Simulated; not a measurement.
# BN2 (quartet): SPW92, PBE, r2SCAN, PBE0, B3LYP, r2SCAN0 over vertical spin and charge gaps and displaced geometries, cc-pVDZ

How well do these functionals follow the top wave-function level for BN2 (quartet) over vertical spin and charge gaps and displaced geometries?

The runs use an electronic-structure code, Gaussian basis; cc-pVDZ, all electrons in the functionals.

To be run: SPW92, PBE, r2SCAN, PBE0, B3LYP, r2SCAN0, at charge 0, quartet; charge 0, doublet; charge 0, sextet; charge 1, triplet; charge 1, quintet; displaced geometry v1; displaced geometry v2 (not every functional at every point).

36 further runs of the same task are left out: 12 for a known fault of the program, 12 that didn't finish, 12 set aside as unsound or not needed.

**1. What is computed**

The geometry is a PBE0/def2-TZVP stationary point (not a proven minimum).

3 atoms, charge 0, spin multiplicity 4.

Atoms are counted from 1 here; the program's logs count them from 0.

Bond lengths: B1–N2 1.314 Å, N2–N3 1.170 Å. Angles: B1–N2–N3 180.0°.

No dispersion term is added. B3LYP takes the VWN-RPA correlation.

The geometry shown and the zero of energy belong to the point charge 0, quartet. The yardstick, UCCSDT(Q), and other wave-function levels (R restricted, U unrestricted, valence and pair active spaces) come from earlier runs.

**2. SPW92, charge 0, quartet**

The input, in.yaml:

```yaml
crystal:
  periodic: [false, false, false]
  atoms:
    - {symbol: B, position_ang: [0.000000, 0.000000, 1.266000]}
    - {symbol: N, position_ang: [0.000000, 0.000000, -0.048200]}
    - {symbol: N, position_ang: [0.000000, 0.000000, -1.217800]}
basis:
  gaussian: {orbitals: cc-pVDZ}
magnetization: {spin_polarized: true, initial_magnetization: 3}
hamiltonian: {xc: {name: SPW92}}
```

Started as:

```bash
$ dft run in.yaml --threads 1 --pin off --events-out ev --progress --plain --max-ram 2393MiB
```

The program printed (excerpt; [...] marks lines left out):

```text
Functional definition: SPW92
  name "SPW92"
  cite "Dirac, Proc. Camb. Phil. Soc. 26, 376 (1930) doi:10.1017/S0305004100016108"
  cite "Slater, Phys. Rev. 81, 385 (1951) doi:10.1103/PhysRev.81.385"
  cite "Perdew & Wang, Phys. Rev. B 45, 13244 (1992) doi:10.1103/PhysRevB.45.13244"
[...]
550 factors; their error is unknown
[...]
mean field -3620.24994178 eV, -133.0417314671 hartree, gradient 2.3e-5 eV, S^2 3.762323; 0 other end points of the search recorded, 0 dependent functions left out
reference -3620.24995936 eV, -133.0417321129 hartree; 11, 8 occupied and 31, 34 virtual orbitals, 550 factors
Total energy: -3620.24995936 eV, -133.0417321129 hartree
```

Run time: 0.88 s. Hardware: 1 thread of AMD EPYC, shared host.

From the report: ⟨S²⟩ of the determinant 3.762 (pure quartet: 3.75).

**3. SPW92, charge 1, triplet**

in.yaml, as its differences from that of step 2:

```diff
@@ -8,3 +8,4 @@
   gaussian: {orbitals: cc-pVDZ}
-magnetization: {spin_polarized: true, initial_magnetization: 3}
+total_charge: 1
+magnetization: {spin_polarized: true, initial_magnetization: 2}
 hamiltonian: {xc: {name: SPW92}}
```

Same command.

The program printed (excerpt; [...] marks lines left out):

```text
Functional definition: SPW92
  name "SPW92"
  cite "Dirac, Proc. Camb. Phil. Soc. 26, 376 (1930) doi:10.1017/S0305004100016108"
  cite "Slater, Phys. Rev. 81, 385 (1951) doi:10.1103/PhysRev.81.385"
  cite "Perdew & Wang, Phys. Rev. B 45, 13244 (1992) doi:10.1103/PhysRevB.45.13244"
[...]
550 factors; their error is unknown
[...]
mean field -3610.50340119 eV, -132.6835527068 hartree, gradient 2.8e-5 eV, S^2 2.005787; 4 other end points of the search recorded, 0 dependent functions left out
reference -3610.50342112 eV, -132.6835534391 hartree; 10, 8 occupied and 32, 34 virtual orbitals, 550 factors
Total energy: -3610.50342112 eV, -132.6835534391 hartree
```

Run time: 2.2 s. Hardware: 1 thread of AMD EPYC, shared host.

From the report: ⟨S²⟩ of the determinant 2.006 (pure triplet: 2.00).

From charge 0, quartet: +9.747 eV.

**4. SPW92, displaced geometry v1**

The input, in.yaml:

```yaml
crystal:
  periodic: [false, false, false]
  atoms:
    - {symbol: B, position_ang: [-0.015433, -0.009008, 1.287640]}
    - {symbol: N, position_ang: [-0.016266, -0.025151, -0.037713]}
    - {symbol: N, position_ang: [0.031698, 0.034159, -1.249927]}
basis:
  gaussian: {orbitals: cc-pVDZ}
magnetization: {spin_polarized: true, initial_magnetization: 3}
hamiltonian: {xc: {name: SPW92}}
```

Same command.

The program printed (excerpt; [...] marks lines left out):

```text
Functional definition: SPW92
  name "SPW92"
  cite "Dirac, Proc. Camb. Phil. Soc. 26, 376 (1930) doi:10.1017/S0305004100016108"
  cite "Slater, Phys. Rev. 81, 385 (1951) doi:10.1103/PhysRev.81.385"
  cite "Perdew & Wang, Phys. Rev. B 45, 13244 (1992) doi:10.1103/PhysRevB.45.13244"
[...]
550 factors; their error is unknown
[...]
mean field -3620.21159160 eV, -133.0403221237 hartree, gradient 9.7e-6 eV, S^2 3.765373; 0 other end points of the search recorded, 0 dependent functions left out
reference -3620.21160976 eV, -133.0403227909 hartree; 11, 8 occupied and 31, 34 virtual orbitals, 550 factors
Total energy: -3620.21160976 eV, -133.0403227909 hartree
```

Wall time 0.89 s (1 thread of AMD EPYC, shared host).

From the report: ⟨S²⟩ of the determinant 3.765 (pure quartet: 3.75).

From charge 0, quartet: +0.038 eV.

**5. SPW92, displaced geometry v2**

The input, in.yaml:

```yaml
crystal:
  periodic: [false, false, false]
  atoms:
    - {symbol: B, position_ang: [0.084376, 0.005225, 1.260998]}
    - {symbol: N, position_ang: [-0.080498, 0.013599, -0.041609]}
    - {symbol: N, position_ang: [-0.003878, -0.018825, -1.219389]}
basis:
  gaussian: {orbitals: cc-pVDZ}
magnetization: {spin_polarized: true, initial_magnetization: 3}
hamiltonian: {xc: {name: SPW92}}
```

Same command.

The program printed (excerpt; [...] marks lines left out):

```text
Functional definition: SPW92
  name "SPW92"
  cite "Dirac, Proc. Camb. Phil. Soc. 26, 376 (1930) doi:10.1017/S0305004100016108"
  cite "Slater, Phys. Rev. 81, 385 (1951) doi:10.1103/PhysRev.81.385"
  cite "Perdew & Wang, Phys. Rev. B 45, 13244 (1992) doi:10.1103/PhysRevB.45.13244"
[...]
550 factors; their error is unknown
[...]
mean field -3620.20131338 eV, -133.0399444060 hartree, gradient 2.8e-5 eV, S^2 3.763217; 0 other end points of the search recorded, 0 dependent functions left out
reference -3620.20133143 eV, -133.0399450695 hartree; 11, 8 occupied and 31, 34 virtual orbitals, 550 factors
Total energy: -3620.20133143 eV, -133.0399450695 hartree
```

Run time: 0.83 s. Hardware: 1 thread of AMD EPYC, shared host.

From the report: ⟨S²⟩ of the determinant 3.763 (pure quartet: 3.75).

From charge 0, quartet: +0.049 eV.

**6. PBE, charge 0, quartet**

The input, in.yaml:

```yaml
crystal:
  periodic: [false, false, false]
  atoms:
    - {symbol: B, position_ang: [0.000000, 0.000000, 1.266000]}
    - {symbol: N, position_ang: [0.000000, 0.000000, -0.048200]}
    - {symbol: N, position_ang: [0.000000, 0.000000, -1.217800]}
basis:
  gaussian: {orbitals: cc-pVDZ}
magnetization: {spin_polarized: true, initial_magnetization: 3}
hamiltonian: {xc: {name: PBE}}
output: {orbitals: {seedname: orbitals}}
```

Same command.

The program printed (excerpt; [...] marks lines left out):

```text
Functional definition: PBE
  name "PBE"
  cite "Perdew, Burke & Ernzerhof, Phys. Rev. Lett. 77, 3865 (1996) doi:10.1103/PhysRevLett.77.3865"
  parent pbe
[...]
550 factors; their error is unknown
[...]
mean field -3647.74517089 eV, -134.0521624997 hartree, gradient 3.1e-5 eV, S^2 3.768357; 0 other end points of the search recorded, 0 dependent functions left out
reference -3647.74519304 eV, -134.0521633137 hartree; 11, 8 occupied and 31, 34 virtual orbitals, 550 factors
Total energy: -3647.74519304 eV, -134.0521633137 hartree
```

Run time: 1.6 s. Hardware: 1 thread of AMD EPYC, shared host.

From the report: ⟨S²⟩ of the determinant 3.768 (pure quartet: 3.75).

**7. PBE, charge 0, doublet**

in.yaml, as its differences from that of step 6:

```diff
@@ -8,3 +8,3 @@
   gaussian: {orbitals: cc-pVDZ}
-magnetization: {spin_polarized: true, initial_magnetization: 3}
+magnetization: {spin_polarized: true, initial_magnetization: 1}
 hamiltonian: {xc: {name: PBE}}
```

Launched as before.

The program printed (excerpt; [...] marks lines left out):

```text
Functional definition: PBE
  name "PBE"
  cite "Perdew, Burke & Ernzerhof, Phys. Rev. Lett. 77, 3865 (1996) doi:10.1103/PhysRevLett.77.3865"
  parent pbe
[...]
550 factors; their error is unknown
[...]
mean field -3647.49994710 eV, -134.0431506915 hartree, gradient 2.4e-5 eV, S^2 1.375628; 18 other end points of the search recorded, 0 dependent functions left out
reference -3647.49996911 eV, -134.0431515004 hartree; 10, 9 occupied and 32, 33 virtual orbitals, 550 factors
Total energy: -3647.49996911 eV, -134.0431515004 hartree
```

Wall time 15 s (1 thread of AMD EPYC, shared host).

From the report: ⟨S²⟩ of the determinant 1.376 (pure doublet: 0.75). The determinant is far from a pure spin state, so its energy mixes those of several spin states (harmless only where they are near-degenerate, as at dissociation).

From charge 0, quartet: +0.245 eV.

**8. PBE, charge 0, sextet**

in.yaml, as its differences from that of step 7:

```diff
@@ -8,3 +8,3 @@
   gaussian: {orbitals: cc-pVDZ}
-magnetization: {spin_polarized: true, initial_magnetization: 1}
+magnetization: {spin_polarized: true, initial_magnetization: 5}
 hamiltonian: {xc: {name: PBE}}
```

Launched as before.

The program printed (excerpt; [...] marks lines left out):

```text
Functional definition: PBE
  name "PBE"
  cite "Perdew, Burke & Ernzerhof, Phys. Rev. Lett. 77, 3865 (1996) doi:10.1103/PhysRevLett.77.3865"
  parent pbe
[...]
550 factors; their error is unknown
[...]
mean field -3638.48341319 eV, -133.7117991820 hartree, gradient 1.7e-5 eV, S^2 8.756043; 16 other end points of the search recorded, 0 dependent functions left out
reference -3638.48343796 eV, -133.7118000924 hartree; 12, 7 occupied and 30, 35 virtual orbitals, 550 factors
Total energy: -3638.48343796 eV, -133.7118000924 hartree
```

Wall time 16 s (1 thread of AMD EPYC, shared host).

From the report: ⟨S²⟩ of the determinant 8.756 (pure sextet: 8.75).

From charge 0, quartet: +9.262 eV.

**9. PBE, charge 1, triplet**

in.yaml, as its differences from that of step 8:

```diff
@@ -8,3 +8,4 @@
   gaussian: {orbitals: cc-pVDZ}
-magnetization: {spin_polarized: true, initial_magnetization: 5}
+total_charge: 1
+magnetization: {spin_polarized: true, initial_magnetization: 2}
 hamiltonian: {xc: {name: PBE}}
```

The command is unchanged.

The program printed (excerpt; [...] marks lines left out):

```text
Functional definition: PBE
  name "PBE"
  cite "Perdew, Burke & Ernzerhof, Phys. Rev. Lett. 77, 3865 (1996) doi:10.1103/PhysRevLett.77.3865"
  parent pbe
[...]
550 factors; their error is unknown
[...]
mean field -3638.16853255 eV, -133.7002275318 hartree, gradient 2.2e-5 eV, S^2 2.008357; 3 other end points of the search recorded, 0 dependent functions left out
reference -3638.16855732 eV, -133.7002284423 hartree; 10, 8 occupied and 32, 34 virtual orbitals, 550 factors
Total energy: -3638.16855732 eV, -133.7002284423 hartree
```

Wall time 4 s (1 thread of AMD EPYC, shared host).

From the report: ⟨S²⟩ of the determinant 2.008 (pure triplet: 2.00).

From charge 0, quartet: +9.577 eV.

**10. PBE, charge 1, quintet**

in.yaml, as its differences from that of step 9:

```diff
@@ -9,3 +9,3 @@
 total_charge: 1
-magnetization: {spin_polarized: true, initial_magnetization: 2}
+magnetization: {spin_polarized: true, initial_magnetization: 4}
 hamiltonian: {xc: {name: PBE}}
```

Same command.

The program printed (excerpt; [...] marks lines left out):

```text
Functional definition: PBE
  name "PBE"
  cite "Perdew, Burke & Ernzerhof, Phys. Rev. Lett. 77, 3865 (1996) doi:10.1103/PhysRevLett.77.3865"
  parent pbe
[...]
550 factors; their error is unknown
[...]
mean field -3633.42106417 eV, -133.5257612871 hartree, gradient 1.3e-5 eV, S^2 6.017408; 4 other end points of the search recorded, 0 dependent functions left out
reference -3633.42108875 eV, -133.5257621903 hartree; 11, 7 occupied and 31, 35 virtual orbitals, 550 factors
Total energy: -3633.42108875 eV, -133.5257621903 hartree
```

It took 4 s on 1 thread of AMD EPYC, shared host.

From the report: ⟨S²⟩ of the determinant 6.017 (pure quintet: 6.00).

From charge 0, quartet: +14.324 eV.

**11. PBE, displaced geometry v1**

The input, in.yaml:

```yaml
crystal:
  periodic: [false, false, false]
  atoms:
    - {symbol: B, position_ang: [-0.015433, -0.009008, 1.287640]}
    - {symbol: N, position_ang: [-0.016266, -0.025151, -0.037713]}
    - {symbol: N, position_ang: [0.031698, 0.034159, -1.249927]}
basis:
  gaussian: {orbitals: cc-pVDZ}
magnetization: {spin_polarized: true, initial_magnetization: 3}
hamiltonian: {xc: {name: PBE}}
output: {orbitals: {seedname: orbitals}}
```

Launched as before.

The program printed (excerpt; [...] marks lines left out):

```text
Functional definition: PBE
  name "PBE"
  cite "Perdew, Burke & Ernzerhof, Phys. Rev. Lett. 77, 3865 (1996) doi:10.1103/PhysRevLett.77.3865"
  parent pbe
[...]
550 factors; their error is unknown
[...]
mean field -3647.74646552 eV, -134.0522100766 hartree, gradient 1.5e-5 eV, S^2 3.772750; 0 other end points of the search recorded, 0 dependent functions left out
reference -3647.74648835 eV, -134.0522109154 hartree; 11, 8 occupied and 31, 34 virtual orbitals, 550 factors
Total energy: -3647.74648835 eV, -134.0522109154 hartree
```

Wall time 1.6 s (1 thread of AMD EPYC, shared host).

From the report: ⟨S²⟩ of the determinant 3.773 (pure quartet: 3.75).

From charge 0, quartet: -0.001 eV.

**12. PBE, displaced geometry v2**

The input, in.yaml:

```yaml
crystal:
  periodic: [false, false, false]
  atoms:
    - {symbol: B, position_ang: [0.084376, 0.005225, 1.260998]}
    - {symbol: N, position_ang: [-0.080498, 0.013599, -0.041609]}
    - {symbol: N, position_ang: [-0.003878, -0.018825, -1.219389]}
basis:
  gaussian: {orbitals: cc-pVDZ}
magnetization: {spin_polarized: true, initial_magnetization: 3}
hamiltonian: {xc: {name: PBE}}
output: {orbitals: {seedname: orbitals}}
```

Same command.

The program printed (excerpt; [...] marks lines left out):

```text
Functional definition: PBE
  name "PBE"
  cite "Perdew, Burke & Ernzerhof, Phys. Rev. Lett. 77, 3865 (1996) doi:10.1103/PhysRevLett.77.3865"
  parent pbe
[...]
550 factors; their error is unknown
[...]
mean field -3647.70593827 eV, -134.0507207275 hartree, gradient 3.0e-5 eV, S^2 3.769643; 0 other end points of the search recorded, 0 dependent functions left out
reference -3647.70596101 eV, -134.0507215632 hartree; 11, 8 occupied and 31, 34 virtual orbitals, 550 factors
Total energy: -3647.70596101 eV, -134.0507215632 hartree
```

It took 1.6 s on 1 thread of AMD EPYC, shared host.

From the report: ⟨S²⟩ of the determinant 3.770 (pure quartet: 3.75).

From charge 0, quartet: +0.039 eV.

**13. r2SCAN, charge 0, quartet**

The input, in.yaml:

```yaml
crystal:
  periodic: [false, false, false]
  atoms:
    - {symbol: B, position_ang: [0.000000, 0.000000, 1.266000]}
    - {symbol: N, position_ang: [0.000000, 0.000000, -0.048200]}
    - {symbol: N, position_ang: [0.000000, 0.000000, -1.217800]}
basis:
  gaussian: {orbitals: cc-pVDZ}
magnetization: {spin_polarized: true, initial_magnetization: 3}
hamiltonian: {xc: {name: r2SCAN}}
```

Launched as before.

The program printed (excerpt; [...] marks lines left out):

```text
Functional definition: r2SCAN
  name "r2SCAN"
  cite "Furness, Kaplan, Ning, Perdew & Sun, J. Phys. Chem. Lett. 11, 8208 (2020) doi:10.1021/acs.jpclett.0c02405"
  cite "Furness, Kaplan, Ning, Perdew & Sun, J. Phys. Chem. Lett. 11, 9248 (2020) doi:10.1021/acs.jpclett.0c03077"
  parent r2scan
[...]
550 factors; their error is unknown
[...]
mean field -3650.33379456 eV, -134.1472926649 hartree, gradient 2.4e-5 eV, S^2 3.790312; 0 other end points of the search recorded, 0 dependent functions left out
reference -3650.33380238 eV, -134.1472929524 hartree; 11, 8 occupied and 31, 34 virtual orbitals, 550 factors
Total energy: -3650.33380238 eV, -134.1472929524 hartree
```

Wall time 3.4 s (1 thread of AMD EPYC, shared host).

From the report: ⟨S²⟩ of the determinant 3.790 (pure quartet: 3.75).

**14. r2SCAN, charge 0, doublet**

in.yaml, as its differences from that of step 13:

```diff
@@ -8,3 +8,3 @@
   gaussian: {orbitals: cc-pVDZ}
-magnetization: {spin_polarized: true, initial_magnetization: 3}
+magnetization: {spin_polarized: true, initial_magnetization: 1}
 hamiltonian: {xc: {name: r2SCAN}}
```

The command is unchanged.

The program printed (excerpt; [...] marks lines left out):

```text
Functional definition: r2SCAN
  name "r2SCAN"
  cite "Furness, Kaplan, Ning, Perdew & Sun, J. Phys. Chem. Lett. 11, 8208 (2020) doi:10.1021/acs.jpclett.0c02405"
  cite "Furness, Kaplan, Ning, Perdew & Sun, J. Phys. Chem. Lett. 11, 9248 (2020) doi:10.1021/acs.jpclett.0c03077"
  parent r2scan
[...]
550 factors; their error is unknown
[...]
mean field -3649.88302425 eV, -134.1307271617 hartree, gradient 1.6e-5 eV, S^2 1.435226; 16 other end points of the search recorded, 0 dependent functions left out
reference -3649.88303165 eV, -134.1307274335 hartree; 10, 9 occupied and 32, 33 virtual orbitals, 550 factors
Total energy: -3649.88303165 eV, -134.1307274335 hartree
```

Run time: 30 s. Hardware: 1 thread of AMD EPYC, shared host.

From the report: ⟨S²⟩ of the determinant 1.435 (pure doublet: 0.75). The determinant is far from a pure spin state, so its energy mixes those of several spin states (harmless only where they are near-degenerate, as at dissociation).

From charge 0, quartet: +0.451 eV.

**15. r2SCAN, charge 0, sextet**

in.yaml, as its differences from that of step 14:

```diff
@@ -8,3 +8,3 @@
   gaussian: {orbitals: cc-pVDZ}
-magnetization: {spin_polarized: true, initial_magnetization: 1}
+magnetization: {spin_polarized: true, initial_magnetization: 5}
 hamiltonian: {xc: {name: r2SCAN}}
```

The command is unchanged.

The program printed (excerpt; [...] marks lines left out):

```text
Functional definition: r2SCAN
  name "r2SCAN"
  cite "Furness, Kaplan, Ning, Perdew & Sun, J. Phys. Chem. Lett. 11, 8208 (2020) doi:10.1021/acs.jpclett.0c02405"
  cite "Furness, Kaplan, Ning, Perdew & Sun, J. Phys. Chem. Lett. 11, 9248 (2020) doi:10.1021/acs.jpclett.0c03077"
  parent r2scan
[...]
550 factors; their error is unknown
[...]
mean field -3641.38817689 eV, -133.8185472791 hartree, gradient 2.3e-6 eV, S^2 8.765065; 10 other end points of the search recorded, 0 dependent functions left out
reference -3641.38818464 eV, -133.8185475639 hartree; 12, 7 occupied and 30, 35 virtual orbitals, 550 factors
Total energy: -3641.38818464 eV, -133.8185475639 hartree
```

Wall time 20 s (1 thread of AMD EPYC, shared host).

From the report: ⟨S²⟩ of the determinant 8.765 (pure sextet: 8.75).

From charge 0, quartet: +8.946 eV.

**16. r2SCAN, charge 1, triplet**

in.yaml, as its differences from that of step 15:

```diff
@@ -8,3 +8,4 @@
   gaussian: {orbitals: cc-pVDZ}
-magnetization: {spin_polarized: true, initial_magnetization: 5}
+total_charge: 1
+magnetization: {spin_polarized: true, initial_magnetization: 2}
 hamiltonian: {xc: {name: r2SCAN}}
```

The command is unchanged.

The program printed (excerpt; [...] marks lines left out):

```text
Functional definition: r2SCAN
  name "r2SCAN"
  cite "Furness, Kaplan, Ning, Perdew & Sun, J. Phys. Chem. Lett. 11, 8208 (2020) doi:10.1021/acs.jpclett.0c02405"
  cite "Furness, Kaplan, Ning, Perdew & Sun, J. Phys. Chem. Lett. 11, 9248 (2020) doi:10.1021/acs.jpclett.0c03077"
  parent r2scan
[...]
550 factors; their error is unknown
[...]
mean field -3640.59518583 eV, -133.7894053953 hartree, gradient 2.4e-5 eV, S^2 2.017738; 4 other end points of the search recorded, 0 dependent functions left out
reference -3640.59519406 eV, -133.7894056976 hartree; 10, 8 occupied and 32, 34 virtual orbitals, 550 factors
Total energy: -3640.59519406 eV, -133.7894056976 hartree
```

It took 9 s on 1 thread of AMD EPYC, shared host.

From the report: ⟨S²⟩ of the determinant 2.018 (pure triplet: 2.00).

From charge 0, quartet: +9.739 eV.

**17. r2SCAN, charge 1, quintet**

in.yaml, as its differences from that of step 16:

```diff
@@ -9,3 +9,4 @@
 total_charge: 1
-magnetization: {spin_polarized: true, initial_magnetization: 2}
+magnetization: {spin_polarized: true, initial_magnetization: 4}
 hamiltonian: {xc: {name: r2SCAN}}
+output: {forces: true}
```

Same command.

The program printed:

```text
Functional definition: r2SCAN
  name "r2SCAN"
  cite "Furness, Kaplan, Ning, Perdew & Sun, J. Phys. Chem. Lett. 11, 8208 (2020) doi:10.1021/acs.jpclett.0c02405"
  cite "Furness, Kaplan, Ning, Perdew & Sun, J. Phys. Chem. Lett. 11, 9248 (2020) doi:10.1021/acs.jpclett.0c03077"
  parent r2scan
  parameter k0 = 0.174
  parameter k1 = 0.065
  parameter a1 = 4.9479
  exchange = r2scan_x(k0 = k0, k1 = k1, a1 = a1)
  correlation = r2scan_c
550 factors; their error is unknown
mean field evaluation 1: about -3625.7822 eV, gradient 4.8e1 eV
mean field evaluation 2: about -3590.3804 eV, gradient 8.8e1 eV
mean field evaluation 4: about -3636.1270 eV, gradient 2.1e0 eV
mean field evaluation 8: about -3636.1489 eV, gradient 1.5e-1 eV
mean field evaluation 16: about -3636.1284 eV, gradient 7.7e-5 eV
mean field -3636.12843133 eV, -133.6252551949 hartree, gradient 1.4e-5 eV, S^2 6.035207; 1 other end points of the search recorded, 0 dependent functions left out
the calculation of the forces begins
reference -3636.12843978 eV, -133.6252555057 hartree; 11, 7 occupied and 31, 35 virtual orbitals, 550 factors
Total energy: -3636.12843978 eV, -133.6252555057 hartree
Atom 0 at     0.000000     0.000000     1.266000 Å, force     0.000000    -0.000000     0.415546 eV/Å
Atom 1 at     0.000000     0.000000    -0.048200 Å, force    -0.000000     0.000000     2.268354 eV/Å
Atom 2 at     0.000000     0.000000    -1.217800 Å, force     0.000000    -0.000000    -2.683899 eV/Å
Dipole moment:    -0.000000     0.000000     0.110548 e Å
```

It took 4.8 s on 1 thread of AMD EPYC, shared host.

From the report: ⟨S²⟩ of the determinant 6.035 (pure quintet: 6.00).

From charge 0, quartet: +14.205 eV.

(Continued in part 2 of 3.)
